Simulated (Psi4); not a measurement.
# B3LYP/6-31G(d) (spherical functions) run of HF (hydrogen fluoride)

Aim: the energy change on altering one bond length of HF (hydrogen fluoride) at B3LYP/6-31G* (spherical functions), from 2 runs. 

Program for the calculation: Psi4 1.11.

**What was measured.**

NIST CCCBDB quotes, for the gas: dipole moment 1.82 D.

The runs below are set against these values where they give the same quantity.

### 1 The system as given

HF: 2 atoms, total charge 0, spin state singlet. As SMILES, `F`. Geometry: relaxed at PBE0-D4/def2-TZVP.

Bond lengths: F1–H2 0.920 Å.

### 2 Energy and gradient at B3LYP/6-31G(d) (spherical functions)

fh_ase.py reads:

```python
import numpy as np
from ase.calculators.psi4 import Psi4
from ase import Atoms

atoms = Atoms(['F', 'H'], positions=[
    [-0.390000, 0.144600, -0.196400],
    [0.390000, -0.144600, 0.196400],
])
calc = Psi4(atoms=atoms, method='b3lyp', basis='6-31G*', memory='1600MB', num_threads=1, charge=0, multiplicity=1, label='fh', reference='rks')
calc.psi4.set_options({'puream': True, 'e_convergence': 1e-09, 'd_convergence': 1e-08, 'scf_type': 'pk', 'dft_radial_points': 99, 'dft_spherical_points': 590})
atoms.calc = calc

forces = atoms.get_forces()
print(f'energy: {atoms.get_potential_energy():.6f} eV')
print('forces / eV A^-1')
print(np.round(forces, 5))
```

On the command line:

```bash
$ python fh_ase.py
```

fh.dat, cut to the lines that bear on the results:

```text
[...]
  Running in c1 symmetry.
[...]
  Nuclear repulsion =    5.176952311050555
[...]
  Multiplicity = 1
[...]
  Nalpha       = 5
  Nbeta        = 5
[...]
    Number of basis functions: 16
[...]
   @RKS iter   1:  -100.36728315141077   -1.56115e-01   2.48440e-02 DIIS/ADIIS
[...]
   @RKS iter   8:  -100.41794753028100   -9.94760e-14   4.72318e-10 DIIS
[...]
    Orbital Energies [Eh]
    ---------------------
    Doubly Occupied:
       1A    -24.655575     2A     -1.170795     3A     -0.520790
       4A     -0.376457     5A     -0.376457
[...]
  @RKS Final Energy:  -100.41794753028100
   => Energetics <=
    Nuclear Repulsion Energy =              5.1769523110505551
    One-Electron Energy =                -150.6928078238326520
    Two-Electron Energy =                  53.8816315813283992
    DFT Exchange-Correlation Energy =      -8.7837235988272866
    Empirical Dispersion Energy =           0.0000000000000000
    VV10 Nonlocal Energy =                  0.0000000000000000
    Total Energy =                       -100.4179475302809976
[...]
 Multipole Moments:
 ------------------------------------------------------------------------------------
     Multipole            Electronic (a.u.)      Nuclear  (a.u.)        Total (a.u.)
 ------------------------------------------------------------------------------------
 L = 1.  Multiply by 2.5417464519 to convert [e a0] to [Debye]
 Dipole X            :         -0.1156644            0.7314574            0.6157930
 Dipole Y            :          0.0428848           -0.2712019           -0.2283171
 Dipole Z            :         -0.0582474            0.3683545            0.3101071
 Magnitude           :                                                    0.7262893
[...]
  -Total Gradient:
     Atom            X                  Y                   Z
    ------   -----------------  -----------------  -----------------
       1        0.014158806475    -0.005249649785     0.007130229722
       2       -0.014158941112     0.005249699705    -0.007130297524
[...]
```

On the terminal:

```text
energy: -2732.511534 eV
forces / eV A^-1
[[-0.72808  0.26995 -0.36665]
 [ 0.72808 -0.26995  0.36665]]
```

It took 6.9 s on 1 thread of Intel Xeon at 2.50GHz (Skylake/Cascade Lake), shared host; peak memory 0.27 GiB.

### 3 The distorted shape, same level

input.in reads:

```
memory 1600 MB

molecule {
  F     -0.507038     0.187994    -0.255339
  H      0.390000    -0.144600     0.196400
  units angstrom
  symmetry c1
}

set {
  basis 6-31G*
  puream true
  e_convergence 1e-09
  d_convergence 1e-08
  scf_type pk
  dft_radial_points 99
  dft_spherical_points 590
}

e, wfn = gradient("b3lyp", return_wfn=True)
oeprop(wfn, "QUADRUPOLE", "MAYER_INDICES", "MULLIKEN_CHARGES")
print_variables()
```

On the command line:

```bash
$ psi4 input.in input.out -n 1
```

input.out, cut to the lines that bear on the results:

```text
[...]
  Running in c1 symmetry.
[...]
  Nuclear repulsion =    4.501507329650988
[...]
  Multiplicity = 1
[...]
  Nalpha       = 5
  Nbeta        = 5
[...]
    Number of basis functions: 16
[...]
   @RKS iter   1:  -100.34925869239551   -2.09068e-01   2.50347e-02 DIIS/ADIIS
[...]
   @RKS iter   8:  -100.40657632180223   -1.29319e-12   2.31027e-09 DIIS
[...]
  @RKS Final Energy:  -100.40657632180223
   => Energetics <=
    Nuclear Repulsion Energy =              4.5015073296509884
    One-Electron Energy =                -149.5153019660591553
    Two-Electron Energy =                  53.3436348483087457
    DFT Exchange-Correlation Energy =      -8.7364165337028101
    Empirical Dispersion Energy =           0.0000000000000000
    VV10 Nonlocal Energy =                  0.0000000000000000
    Total Energy =                       -100.4065763218022340
[...]
  -Total Gradient:
     Atom            X                  Y                   Z
    ------   -----------------  -----------------  -----------------
       1       -0.000000000000    -0.000000000000    -0.086459357437
       2        0.000000000000     0.000000000000     0.086459543770
[...]
 Multipole Moments:
 ------------------------------------------------------------------------------------
     Multipole            Electronic (a.u.)      Nuclear  (a.u.)        Total (a.u.)
 ------------------------------------------------------------------------------------
 L = 1.  Multiply by 2.5417464519 to convert [e a0] to [Debye]
 Dipole X            :         -0.0000000           -0.0000000           -0.0000000
 Dipole Y            :         -0.0000000           -0.0000000           -0.0000000
 Dipole Z            :         -0.2059124            0.9921564            0.7862440
 Magnitude           :                                                    0.7862440
 L = 2.  Multiply by 1.3450342976 to convert [e a0^2] to [Debye ang]
 Quadrupole XX       :         -4.0895399            0.0000000           -4.0895399
 Quadrupole XY       :         -0.0000000            0.0000000           -0.0000000
[...]
  Mulliken Charges: (a.u.)
   Center  Symbol    Alpha    Beta     Spin     Total
       1     F     4.72979  4.72979  0.00000 -0.45958
       2     H     0.27021  0.27021  0.00000  0.45958
   Total alpha =  5.00000, Total beta =  5.00000, Total charge =  0.00000
  Mayer Bond Indices:
[...]
```

It took 7.8 s on 1 thread of Intel Xeon at 2.50GHz (Skylake/Cascade Lake), shared host; peak memory 0.26 GiB.

### 4 Results

At B3LYP/6-31G* (spherical functions):

| quantity | value |
| --- | --- |
| first shape: total energy | -100.41795 Eh |
| first shape: dipole moment | 1.85 D |
| first shape: HOMO energy | -10.24 eV |
| first shape: LUMO energy | 1.87 eV |
| first shape: HOMO–LUMO gap | 12.11 eV |
| first shape: largest force on an atom | 0.859 eV/Å |
| distorted shape: total energy | -100.40658 Eh |
| distorted shape: dipole moment | 2.00 D |
| distorted shape: HOMO energy | -9.96 eV |
| distorted shape: LUMO energy | 0.47 eV |
| distorted shape: HOMO–LUMO gap | 10.43 eV |
| distorted shape: largest force on an atom | 4.446 eV/Å |
| energy change with the F1–H2 bond stretched from 0.920 to 1.058 Å | 0.309 eV |

**Reading.** With the F1–H2 bond stretched from 0.920 to 1.058 Å the energy rises by 0.31 eV (29.9 kJ/mol). The first shape isn't relaxed at this level, so the change isn't measured from a minimum. The largest force (first shape) is 0.86 eV/Å: the shape isn't a stationary point for this species at this level. The measured dipole moment is 1.82 D (NIST CCCBDB); the computed value is 0.03 D (1.4 %) too high.
